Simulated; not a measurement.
# P₂ (quintet): one geometry, many settings

Aim: run P₂ (quintet) at one geometry under a spread of methods and options, and see what each costs and gives.

The runs use an electronic-structure code, Gaussian basis; the settings change from run to run.

19 further runs of the same task are left out: 7 that didn't finish, 12 set aside as unsound or not needed.

### 1 What is computed

The geometry is a PBE0/def2-TZVP stationary point (not a proven minimum) of the parent state, kept for this charge and spin.

2 atoms, charge 0, spin multiplicity 5.

Atoms are counted from 1 here; the program's logs count them from 0.

Bond lengths: P1–P2 2.056 Å.

### 2 BCCD on ROHF/cc-pVDZ

Contents of in.yaml:

```yaml
crystal:
  periodic: [false, false, false]
  atoms:
    - {symbol: P, position_ang: [0.000000, 0.000000, 0.000000]}
    - {symbol: P, position_ang: [0.000000, 0.000000, 2.055800]}
basis:
  gaussian: {orbitals: cc-pVDZ}
magnetization: {spin_polarized: false, initial_magnetization: 4}
correlation: {method: bccd, electrons: outside_noble_gas}
scf: {lower_state_search: off}
```

The run is started by

```
$ dft run in.yaml --threads 1 --pin off --events-out ev --progress --plain --max-ram 2393MiB
```

The program printed:

```text
Functional definition: HF
  name "HF"
  cite "Fock, Z. Phys. 61, 126 (1930) doi:10.1007/BF01340294"
  parent pbe
  exchange = exact_x
  correlation = 0
these checks for a lower state are left out or cut short: stability, starts, cluster_reference, orbital_swaps, neighbouring_geometries, increment
386 factors; integrals over basis functions are off by at most 1.3e-3 eV
mean field evaluation 1: about -18540.5079 eV, gradient 8.8e0 eV
mean field evaluation 2: about -18540.7143 eV, gradient 9.5e0 eV
mean field evaluation 4: about -18541.2404 eV, gradient 7.7e-1 eV
mean field evaluation 8: about -18541.2560 eV, gradient 1.0e-1 eV
mean field -18541.25605373 eV, -681.3785922598 hartree, gradient 3.5e-6 eV, S^2 6.000000; 0 other end points of the search recorded, 0 dependent functions left out
10 core orbitals not correlated: weight in the atoms' cores, before any rotation towards them, 1.000 or more for the frozen orbitals, at most 0.000 for the correlated occupied ones
reference -18541.25605373 eV, -681.3785922598 hartree; 7, 3 occupied and 19, 23 virtual orbitals, 386 factors
second order -4.03295896 eV of doubles, -0.16646684 eV of singles
cycle   1  -4.87608909 eV  change   -6.7e-1 eV  update   6.0e-2
cycle   2  -5.06608889 eV  change   -1.9e-1 eV  update   2.0e-2
cycle   3  -5.07641531 eV  change   -1.0e-2 eV  update   5.5e-3
cycle   4  -5.07805519 eV  change   -1.6e-3 eV  update   2.6e-3
cycle   5  -5.07850229 eV  change   -4.5e-4 eV  update   1.3e-3
cycle   6  -5.07839776 eV  change    1.0e-4 eV  update   4.0e-4
cycle   7  -5.07844326 eV  change   -4.5e-5 eV  update   9.0e-5
cycle   8  -5.07839863 eV  change    4.5e-5 eV  update   2.5e-5
cycle   9  -5.07839000 eV  change    8.6e-6 eV  update   8.2e-6
Total energy: -18546.33444373 eV, -681.5652196501 hartree
Checks for a lower state left out: stability, starts, cluster_reference, orbital_swaps, neighbouring_geometries, increment
```

Wall time 1.9 s (1 thread of Intel Xeon at 2.50GHz, shared host).

From the report: correlation -5.0784 eV; largest double amplitude 0.06.

### 3 HF/cc-pVDZ

Contents of in.yaml:

```yaml
crystal:
  periodic: [false, false, false]
  atoms:
    - {symbol: P, position_ang: [0.000000, 0.000000, 0.000000]}
    - {symbol: P, position_ang: [0.000000, 0.000000, 2.055800]}
basis:
  gaussian: {orbitals: cc-pVDZ}
magnetization: {spin_polarized: true, initial_magnetization: 4}
hamiltonian: {xc: hf}
scf: {lower_state_search: full}
output: {orbitals: {seedname: orbitals}}
```

The command is unchanged.

The program printed:

```text
Functional definition: HF
  name "HF"
  cite "Fock, Z. Phys. 61, 126 (1930) doi:10.1007/BF01340294"
  parent pbe
  exchange = exact_x
  correlation = 0
386 factors; integrals over basis functions are off by at most 1.3e-3 eV
mean field evaluation 1: about -18539.5024 eV, gradient 5.6e0 eV
mean field evaluation 2: about -18539.7292 eV, gradient 5.9e0 eV
mean field evaluation 4: about -18540.1248 eV, gradient 7.6e-1 eV
mean field evaluation 8: about -18540.1390 eV, gradient 1.5e-2 eV
mean field evaluation 16: about -18541.1387 eV, gradient 5.2e0 eV
mean field evaluation 32: about -18539.7168 eV, gradient 4.8e0 eV
mean field evaluation 64: about -18501.9616 eV, gradient 1.0e2 eV
mean field evaluation 96: about -18540.1367 eV, gradient 1.8e-1 eV
mean field evaluation 128: about -18535.9869 eV, gradient 8.3e-1 eV
mean field -18541.57380347 eV, -681.3902693473 hartree, gradient 3.8e-5 eV, S^2 6.044863; 7 other end points of the search recorded, 0 dependent functions left out
reference -18541.57380347 eV, -681.3902693473 hartree; 17, 13 occupied and 19, 23 virtual orbitals, 386 factors
Total energy: -18541.57380347 eV, -681.3902693473 hartree
```

Wall time 4.8 s (1 thread of Intel Xeon at 2.50GHz, shared host).

From the report: ⟨S²⟩ of the determinant 6.045 (pure quintet: 6.00).

### 4 BCCD on ROHF/aug-cc-pVDZ

Contents of in.yaml:

```yaml
crystal:
  periodic: [false, false, false]
  atoms:
    - {symbol: P, position_ang: [0.000000, 0.000000, 0.000000]}
    - {symbol: P, position_ang: [0.000000, 0.000000, 2.055800]}
basis:
  gaussian: {orbitals: aug-cc-pVDZ}
magnetization: {spin_polarized: false, initial_magnetization: 4}
hamiltonian: {pseudopotentials: {relativity: scalar}}
correlation: {method: bccd, electrons: outside_noble_gas}
scf: {lower_state_search: light}
```

Same command.

The program printed:

```text
Functional definition: HF
  name "HF"
  cite "Fock, Z. Phys. 61, 126 (1930) doi:10.1007/BF01340294"
  parent pbe
  exchange = exact_x
  correlation = 0
562 factors; integrals over basis functions are off by at most 8.5e-4 eV
mean field evaluation 1: about -18579.2122 eV, gradient 6.4e0 eV
mean field evaluation 2: about -18579.2125 eV, gradient 6.4e0 eV
mean field evaluation 4: about -18579.6839 eV, gradient 6.4e-1 eV
mean field evaluation 8: about -18579.6875 eV, gradient 1.3e-4 eV
mean field evaluation 16: about -18581.0660 eV, gradient 1.1e-1 eV
mean field evaluation 32: about -18579.6875 eV, gradient 1.6e-5 eV
mean field evaluation 64: about -18581.0669 eV, gradient 1.2e-3 eV
mean field -18581.06691969 eV, -682.8416145990 hartree, gradient 3.7e-6 eV, S^2 6.000000; 6 other end points of the search recorded, 0 dependent functions left out
mean field evaluation 96: about -18579.5130 eV, gradient 5.5e0 eV
determinant -18581.06691969 eV, -682.8416145990 hartree, with singles and doubles -18586.39366838 eV, -683.0373690027 hartree
determinant -18579.68749867 eV, -682.7909218118 hartree, with singles and doubles -18585.45581594 eV, -683.0029035615 hartree
10 core orbitals not correlated: weight in the atoms' cores, before any rotation towards them, 1.000 or more for the frozen orbitals, at most 0.000 for the correlated occupied ones
reference -18581.06691969 eV, -682.8416145990 hartree; 7, 3 occupied and 37, 41 virtual orbitals, 562 factors
second order -4.24959327 eV of doubles, -0.17450493 eV of singles
cycle   1  -5.32325276 eV  change   -1.2e-1 eV  update   1.4e-2
cycle   2  -5.32592935 eV  change   -2.7e-3 eV  update   4.1e-3
cycle   3  -5.32558563 eV  change    3.4e-4 eV  update   1.3e-3
cycle   4  -5.32533011 eV  change    2.6e-4 eV  update   4.2e-4
cycle   5  -5.32521183 eV  change    1.2e-4 eV  update   1.6e-4
cycle   6  -5.32516919 eV  change    4.3e-5 eV  update   6.9e-5
cycle   7  -5.32516385 eV  change    5.3e-6 eV  update   2.4e-5
cycle   8  -5.32516347 eV  change    3.7e-7 eV  update   9.6e-6
Total energy: -18586.39208316 eV, -683.0373107471 hartree
Relativity: scalar
```

Run time: 13 s. Hardware: 1 thread of Intel Xeon at 2.50GHz, shared host.

From the report: correlation -5.3252 eV; largest double amplitude 0.04.

### 5 CCSDT(Q) on UHF/def2-SVP

Contents of in.yaml:

```yaml
crystal:
  periodic: [false, false, false]
  atoms:
    - {symbol: P, position_ang: [0.000000, 0.000000, 0.000000]}
    - {symbol: P, position_ang: [0.000000, 0.000000, 2.055800]}
basis:
  gaussian: {orbitals: def2-SVP}
magnetization: {spin_polarized: true, initial_magnetization: 4}
correlation: {method: ccsdt_q, electrons: outside_noble_gas}
```

The command is unchanged.

The program printed:

```text
Functional definition: HF
  name "HF"
  cite "Fock, Z. Phys. 61, 126 (1930) doi:10.1007/BF01340294"
  parent pbe
  exchange = exact_x
  correlation = 0
518 factors; integrals over basis functions are off by at most 2.1e-7 eV
mean field evaluation 1: about -18534.8882 eV, gradient 7.9e0 eV
mean field evaluation 2: about -18534.8950 eV, gradient 7.9e0 eV
mean field evaluation 4: about -18535.5550 eV, gradient 1.1e0 eV
mean field evaluation 8: about -18535.5763 eV, gradient 1.6e-3 eV
mean field evaluation 16: about -18534.6428 eV, gradient 4.4e0 eV
mean field evaluation 32: about -18534.0611 eV, gradient 4.4e-4 eV
mean field -18535.57629922 eV, -681.1698651316 hartree, gradient 2.5e-6 eV, S^2 6.044315; 3 other end points of the search recorded, 0 dependent functions left out
determinant -18535.57629922 eV, -681.1698651316 hartree, with singles and doubles -18540.23782274 eV, -681.3411729612 hartree
determinant -18534.06105837 eV, -681.1141810575 hartree, with singles and doubles -18539.20864332 eV, -681.3033513150 hartree
10 core orbitals not correlated: weight in the atoms' cores, before any rotation towards them, 1.000 or more for the frozen orbitals, at most 0.000 for the correlated occupied ones
reference -18535.57629922 eV, -681.1698651316 hartree; 7, 3 occupied and 19, 23 virtual orbitals, 518 factors
second order -3.73087136 eV of doubles, -0.00000000 eV of singles
cycle   1  -4.38680929 eV  change   -6.6e-1 eV  update   7.1e-2
cycle   2  -4.76461997 eV  change   -3.8e-1 eV  update   3.1e-2
cycle   3  -4.79574659 eV  change   -3.1e-2 eV  update   1.1e-2
cycle   4  -4.80039901 eV  change   -4.7e-3 eV  update   5.9e-3
cycle   5  -4.80246151 eV  change   -2.1e-3 eV  update   3.2e-3
cycle   6  -4.80294689 eV  change   -4.9e-4 eV  update   1.9e-3
cycle   7  -4.80485474 eV  change   -1.9e-3 eV  update   9.2e-4
cycle   8  -4.80511397 eV  change   -2.6e-4 eV  update   3.3e-4
cycle   9  -4.80473514 eV  change    3.8e-4 eV  update   1.5e-4
cycle  10  -4.80477170 eV  change   -3.7e-5 eV  update   5.6e-5
cycle  11  -4.80483062 eV  change   -5.9e-5 eV  update   2.3e-5
cycle  12  -4.80483750 eV  change   -6.9e-6 eV  update   8.6e-6
cycle  13  -4.80483313 eV  change    4.4e-6 eV  update   3.8e-6
cycle  14  -4.80482641 eV  change    6.7e-6 eV  update   1.6e-6
cycle  15  -4.80482568 eV  change    7.2e-7 eV  update   6.3e-7
perturbative correction -0.00653001 eV, -0.0002399735 hartree
Total energy: -18540.38765492 eV, -681.3466791922 hartree
```

Run time: 14 s. Hardware: 1 thread of Intel Xeon at 2.50GHz, shared host.

From the report: ⟨S²⟩ of the determinant 6.044 (pure quintet: 6.00); correlation -4.8114 eV; T1 0.016; largest double amplitude 0.08.

### 6 CCSDT(Q)/cc-pVDZ

Contents of in.yaml:

```yaml
crystal:
  periodic: [false, false, false]
  atoms:
    - {symbol: P, position_ang: [0.000000, 0.000000, 0.000000]}
    - {symbol: P, position_ang: [0.000000, 0.000000, 2.055800]}
basis:
  gaussian: {orbitals: cc-pVDZ}
magnetization: {spin_polarized: false, initial_magnetization: 4}
hamiltonian: {xc: {name: B3LYP}}
correlation: {method: ccsdt_q, electrons: outside_noble_gas}
output: {forces: true}
```

Launched as before.

The program printed:

```text
Functional definition: B3LYP
  name "B3LYP"
  cite "Stephens, Devlin, Chabalowski & Frisch, J. Phys. Chem. 98, 11623 (1994) doi:10.1021/j100096a001"
  cite "Becke, Phys. Rev. A 38, 3098 (1988) doi:10.1103/PhysRevA.38.3098"
  cite "Lee, Yang & Parr, Phys. Rev. B 37, 785 (1988) doi:10.1103/PhysRevB.37.785"
  cite "Vosko, Wilk & Nusair, Can. J. Phys. 58, 1200 (1980) doi:10.1139/p80-159"
  parameter a0 = 0.2
  parameter ax = 0.72
  parameter ac = 0.81
  exchange = (1 - a0 - ax)*slater_x + ax*b88_x + a0*exact_x
  correlation = (1 - ac)*vwn_rpa_c + ac*lyp_c
651 factors; integrals over basis functions are off by at most 1.1e-7 eV
mean field evaluation 1: about -18573.4666 eV, gradient 4.7e0 eV
mean field evaluation 2: about -18573.5228 eV, gradient 4.7e0 eV
mean field evaluation 4: about -18573.6167 eV, gradient 1.7e-1 eV
mean field evaluation 8: about -18573.6168 eV, gradient 1.8e-3 eV
mean field evaluation 16: about -18573.6125 eV, gradient 4.2e-1 eV
mean field -18573.61675330 eV, -682.5678260341 hartree, gradient 8.0e-7 eV, S^2 6.000000; 2 other end points of the search recorded, 0 dependent functions left out
mean field evaluation 32: about -18540.2537 eV, gradient 9.2e-1 eV
10 core orbitals not correlated: weight in the atoms' cores, before any rotation towards them, 1.000 or more for the frozen orbitals, at most 0.000 for the correlated occupied ones
reference -18541.06297261 eV, -681.3714966595 hartree; 7, 3 occupied and 19, 23 virtual orbitals, 651 factors
second order -4.11861099 eV of doubles, -0.24981548 eV of singles
cycle   1  -4.97657326 eV  change   -6.1e-1 eV  update   6.4e-2
cycle   2  -5.28833180 eV  change   -3.1e-1 eV  update   2.6e-2
cycle   3  -5.31649841 eV  change   -2.8e-2 eV  update   1.0e-2
cycle   4  -5.32368532 eV  change   -7.2e-3 eV  update   6.2e-3
cycle   5  -5.32868863 eV  change   -5.0e-3 eV  update   3.7e-3
cycle   6  -5.32835492 eV  change    3.3e-4 eV  update   2.0e-3
cycle   7  -5.32931955 eV  change   -9.6e-4 eV  update   7.7e-4
cycle   8  -5.32956708 eV  change   -2.5e-4 eV  update   2.5e-4
cycle   9  -5.32931375 eV  change    2.5e-4 eV  update   9.5e-5
cycle  10  -5.32930781 eV  change    5.9e-6 eV  update   3.9e-5
cycle  11  -5.32933734 eV  change   -3.0e-5 eV  update   1.6e-5
cycle  12  -5.32934816 eV  change   -1.1e-5 eV  update   6.9e-6
cycle  13  -5.32934594 eV  change    2.2e-6 eV  update   2.7e-6
cycle  14  -5.32934217 eV  change    3.8e-6 eV  update   1.2e-6
cycle  15  -5.32934123 eV  change    9.4e-7 eV  update   4.7e-7
cycle  16  -5.32934159 eV  change   -3.6e-7 eV  update   2.2e-7
perturbative correction -0.00884315 eV, -0.0003249797 hartree
the calculation of the forces begins
Total energy: -18546.40115734 eV, -681.5676713301 hartree
Atom 0 at     0.000000     0.000000     0.000000 Å, force    -0.000000    -0.000000    -6.135337 eV/Å
Atom 1 at     0.000000     0.000000     2.055800 Å, force    -0.000000    -0.000000     6.135337 eV/Å
Dipole moment:    -0.000000    -0.000000     0.000000 e Å
```

It took 1.9 min on 1 thread of Intel Xeon at 2.50GHz, shared host; peak memory 0.47 GiB.

From the report: correlation -5.3382 eV; T1 0.021; largest double amplitude 0.07. The orbitals are Kohn-Sham ones, so correlation energy and T1 don't compare with those on Hartree-Fock orbitals.

### 7 All runs side by side

Where basis and cores are those of an earlier UCCSDT(Q)/cc-pVDZ run (-18546.4931 eV), and the state is the same kind, the miss against it is given.

```
                                    level         correlated  functions  energy (eV)  from UCCSDT(Q) (meV)     time
                     BCCD on ROHF/cc-pVDZ  outside noble gas         36  -18546.3344                 158.6    1.9 s
                               HF/cc-pVDZ                            36  -18541.5738                4919.3    4.8 s
BCCD on ROHF/aug-cc-pVDZ (relativity set)  outside noble gas         54  -18586.3921                           13 s
                 CCSDT(Q) on UHF/def2-SVP  outside noble gas         36  -18540.3877                           14 s
     CCSDT(Q)/cc-pVDZ (on B3LYP orbitals)  outside noble gas         36  -18546.4012                  91.9  1.9 min
```

### 8 Results

| quantity | value |
| --- | --- |
| runs | 5 |
| quickest | BCCD on ROHF/cc-pVDZ, 1.9 s |
| slowest | CCSDT(Q)/cc-pVDZ (on B3LYP orbitals), 1.9 min |

In words: Total energies in different bases, with other cores or another treatment of relativity can't be set against each other. CCSDT(Q)/cc-pVDZ (on B3LYP orbitals) took 61 times as long as BCCD on ROHF/cc-pVDZ; the jobs differ in more than the method. Among the correlated runs with a miss given, it spans +92 to +159 meV. Hartree-Fock, CASSCF and CASCI lack dynamic correlation by design. Cores frozen from Kohn-Sham orbitals shift the total energy.
